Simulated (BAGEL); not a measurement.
# HF/6-31G(d) (density fitting with cc-pvqz-jkfit, spherical functions) run of C4H5N (trans-Crotononitrile)

What is the vertical singlet–triplet gap of C4H5N (trans-Crotononitrile) at HF/6-31G* (density fitting with cc-pvqz-jkfit, spherical functions)? 

Program for the calculation: BAGEL 1.2.2.

**The experiment to reproduce.**

NIST CCCBDB quotes, for the gas: dipole moment 4.5 D.

The runs below are set against these values where they give the same quantity.

### Step 1. The molecule

C4H5N has 10 atoms, charge 0, and is taken as a singlet. SMILES: `C/C=C/C#N`. The coordinates come from a PBE0-D4/def2-TZVP relaxation.

Bond lengths: C1–C2 1.483 Å, C2–C3 1.333 Å, C3–C4 1.421 Å, C4–N5 1.152 Å, C1–H6 1.094 Å, C1–H7 1.094 Å, C1–H8 1.091 Å, C2–H9 1.087 Å, C3–H10 1.086 Å. Some angles: C1–C2–C3 124.4°, C2–C3–C4 122.6°, C3–C4–N5 179.0°, C1–C2–H9 117.2°, C3–C2–H9 118.4°, C2–C1–H6 110.5°, C2–C1–H7 110.5°, C2–C1–H8 111.9°, C2–C3–H10 121.2°, C4–C3–H10 116.2°.

### Step 2. A single-point energy at HF/6-31G(d) (density fitting with cc-pvqz-jkfit, spherical functions)

File calc.json:

```json
{ "bagel" : [

{
  "title" : "molecule",
  "basis" : "6-31gs.json",
  "df_basis" : "cc-pvqz-jkfit",
  "angstrom" : true,
  "geometry" : [
    { "atom" : "C", "xyz" : [      -0.671820,      -1.304830,       0.459770 ] },
    { "atom" : "C", "xyz" : [      -0.394790,       0.111030,       0.117550 ] },
    { "atom" : "C", "xyz" : [       0.766730,       0.556490,      -0.362690 ] },
    { "atom" : "C", "xyz" : [       0.990080,       1.923780,      -0.677640 ] },
    { "atom" : "N", "xyz" : [       1.190610,       3.028220,      -0.938870 ] },
    { "atom" : "H", "xyz" : [      -0.953280,      -1.396560,       1.513360 ] },
    { "atom" : "H", "xyz" : [      -1.519710,      -1.680820,      -0.121100 ] },
    { "atom" : "H", "xyz" : [       0.190730,      -1.945580,       0.272300 ] },
    { "atom" : "H", "xyz" : [      -1.198750,       0.826070,       0.272020 ] },
    { "atom" : "H", "xyz" : [       1.600210,      -0.117820,      -0.534690 ] }
  ]
},

{
  "title" : "hf"
},

{
  "title" : "print",
  "file" : "orbitals.molden",
  "orbitals" : true
}

]}
```

The basis set 6-31G* is read from a file made from the Basis Set Exchange's data (not shown).

Started as:

```sh
$ BAGEL_NUM_THREADS=1 BAGEL calc.json > calc.out
```

The log of the run:

```text
* using 1 threads per process

  ===============================================================
  ===============================================================

  *** Geometry ***

  { "atom" : "C", "xyz" : [     -1.269556,     -2.465771,      0.868839 ] },
  { "atom" : "C", "xyz" : [     -0.746045,      0.209816,      0.222137 ] },
  { "atom" : "C", "xyz" : [      1.448910,      1.051614,     -0.685385 ] },
  { "atom" : "C", "xyz" : [      1.870980,      3.635417,     -1.280554 ] },
  { "atom" : "N", "xyz" : [      2.249927,      5.722506,     -1.774207 ] },
  { "atom" : "H", "xyz" : [     -1.801438,     -2.639116,      2.859836 ] },
  { "atom" : "H", "xyz" : [     -2.871836,     -3.176289,     -0.228846 ] },
  { "atom" : "H", "xyz" : [      0.360427,     -3.676613,      0.514572 ] },
  { "atom" : "H", "xyz" : [     -2.265309,      1.561046,      0.514043 ] },
  { "atom" : "H", "xyz" : [      3.023959,     -0.222648,     -1.010418 ] },

  Number of auxiliary basis functions:      785

  Since a DF basis is specified, we compute 2- and 3-index integrals:
    o Being stored without compression. Storage requirement is 0.040 GB

  Number of basis functions:       80
  Number of electrons      :       36

    * METHOD: MOLECULE                             2.02

  *** RHF ***

  === Nuclear Repulsion ===
   139.0934830111

      * DIIS with orbital gradients will be used.

  === RHF iteration (6-31gs.json) ===
      0       -208.59501691          0.01992927           0.12
      1       -208.70489094          0.01637261           0.12
      2       -208.80339782          0.00266436           0.12
      3       -208.80722684          0.00068416           0.12
      4       -208.80751512          0.00017050           0.13
      5       -208.80753445          0.00006843           0.12
      6       -208.80753746          0.00002797           0.12
      7       -208.80753807          0.00000675           0.12
      8       -208.80753812          0.00000341           0.12
      9       -208.80753812          0.00000192           0.12
     10       -208.80753813          0.00000093           0.12
     11       -208.80753813          0.00000037           0.12
     12       -208.80753813          0.00000016           0.13
     13       -208.80753813          0.00000010           0.13
     14       -208.80753813          0.00000003           0.12
     15       -208.80753813          0.00000001           0.13
     16       -208.80753813          0.00000001           0.13
    * SCF iteration converged.

    * Permanent dipole moment:
           (    0.624145,     1.758914,    -0.521865) a.u.

    * METHOD: HF                                   2.43

    * METHOD: PRINT                                0.01

  ===============================================================
```

Run time: 5.1 s. Hardware: 1 thread of Intel Xeon Platinum 8259CL at 2.50GHz (Skylake/Cascade Lake), shared host; peak memory 0.16 GiB.

### Step 3. The triplet

File input.json:

```json
{ "bagel" : [

{
  "title" : "molecule",
  "basis" : "6-31gs.json",
  "df_basis" : "cc-pvqz-jkfit",
  "angstrom" : true,
  "geometry" : [
    { "atom" : "C", "xyz" : [      -0.671820,      -1.304830,       0.459770 ] },
    { "atom" : "C", "xyz" : [      -0.394790,       0.111030,       0.117550 ] },
    { "atom" : "C", "xyz" : [       0.766730,       0.556490,      -0.362690 ] },
    { "atom" : "C", "xyz" : [       0.990080,       1.923780,      -0.677640 ] },
    { "atom" : "N", "xyz" : [       1.190610,       3.028220,      -0.938870 ] },
    { "atom" : "H", "xyz" : [      -0.953280,      -1.396560,       1.513360 ] },
    { "atom" : "H", "xyz" : [      -1.519710,      -1.680820,      -0.121100 ] },
    { "atom" : "H", "xyz" : [       0.190730,      -1.945580,       0.272300 ] },
    { "atom" : "H", "xyz" : [      -1.198750,       0.826070,       0.272020 ] },
    { "atom" : "H", "xyz" : [       1.600210,      -0.117820,      -0.534690 ] }
  ]
},

{ "title" : "uhf", "nopen" : 2 },

{ "title" : "print", "file" : "orbitals.molden", "orbitals" : true }

]}
```

The basis set 6-31G* is read from a file made from the Basis Set Exchange's data (not shown).

Started as:

```sh
$ BAGEL_NUM_THREADS=1 BAGEL input.json > input.out
```

The log of the run:

```text
* using 1 threads per process

  ===============================================================
  ===============================================================

  *** Geometry ***

  { "atom" : "C", "xyz" : [     -1.269556,     -2.465771,      0.868839 ] },
  { "atom" : "C", "xyz" : [     -0.746045,      0.209816,      0.222137 ] },
  { "atom" : "C", "xyz" : [      1.448910,      1.051614,     -0.685385 ] },
  { "atom" : "C", "xyz" : [      1.870980,      3.635417,     -1.280554 ] },
  { "atom" : "N", "xyz" : [      2.249927,      5.722506,     -1.774207 ] },
  { "atom" : "H", "xyz" : [     -1.801438,     -2.639116,      2.859836 ] },
  { "atom" : "H", "xyz" : [     -2.871836,     -3.176289,     -0.228846 ] },
  { "atom" : "H", "xyz" : [      0.360427,     -3.676613,      0.514572 ] },
  { "atom" : "H", "xyz" : [     -2.265309,      1.561046,      0.514043 ] },
  { "atom" : "H", "xyz" : [      3.023959,     -0.222648,     -1.010418 ] },

  Number of auxiliary basis functions:      785

  Since a DF basis is specified, we compute 2- and 3-index integrals:
    o Being stored without compression. Storage requirement is 0.040 GB

  Number of basis functions:       80
  Number of electrons      :       36

    * METHOD: MOLECULE                             1.04

  *** Open-shell HF ***

  === Nuclear Repulsion ===
   139.0934830111

      * DIIS with orbital gradients will be used.

  === UHF iteration (6-31gs.json) ===
      0       -208.42956585          0.03963260           0.26
      1       -208.55766378          0.03422920           0.30
      2       -208.59085790          0.03000315           0.29
      3       -208.69003531          0.00235123           0.30
      4       -208.69477841          0.00100515           0.24
      5       -208.69634880          0.00042518           0.25
      6       -208.69730125          0.00019550           0.25
      7       -208.69764170          0.00013051           0.25
      8       -208.69783602          0.00011196           0.24
      9       -208.69805839          0.00008727           0.25
     10       -208.69832359          0.00004667           0.24
     11       -208.69838527          0.00002196           0.26
     12       -208.69841428          0.00001100           0.25
     13       -208.69843256          0.00000772           0.25
     14       -208.69844573          0.00000516           0.28
     15       -208.69845450          0.00000252           0.24
     16       -208.69845588          0.00000120           0.26
     17       -208.69845592          0.00000060           0.25
     18       -208.69845593          0.00000033           0.25
     19       -208.69845592          0.00000023           0.24
     20       -208.69845593          0.00000012           0.24
     21       -208.69845593          0.00000004           0.30
     22       -208.69845593          0.00000002           0.33
     23       -208.69845593          0.00000001           0.24
     24       -208.69845593          0.00000001           0.24
    * SCF iteration converged.

    * S^2 (UHF) is 2.1563

    * Permanent dipole moment:
           (    0.361263,     1.521761,    -0.389517) a.u.

    * METHOD: UHF                                  6.76

    * METHOD: PRINT                                0.01

  ===============================================================
```

Wall time 8.4 s (1 thread of Intel Xeon Platinum 8259CL at 2.50GHz (Skylake/Cascade Lake), shared host); peak memory 0.16 GiB.

### Step 4. What came out

Level: HF/6-31G* (density fitting with cc-pvqz-jkfit, spherical functions).

| quantity | value |
| --- | --- |
| singlet: total energy | -208.80754 Eh |
| singlet: dipole moment | 4.93 D |
| singlet: HOMO energy | -10.22 eV |
| singlet: LUMO energy | 2.95 eV |
| singlet: HOMO–LUMO gap | 13.17 eV |
| triplet: total energy | -208.69846 Eh |
| triplet: dipole moment | 4.10 D |
| triplet: ⟨S²⟩ | 2.156 |
| vertical energy of the triplet above the singlet | 2.968 eV |

In words: At this shape the triplet lies 2.97 eV (286 kJ/mol) above the singlet. At HF/6-31G*: The measured dipole moment is 4.50 D (NIST CCCBDB); the computed value is 0.43 D (9 %) too high. ⟨S²⟩ (triplet) is 2.16 where a pure triplet has 2.00: the reference is spin-contaminated.
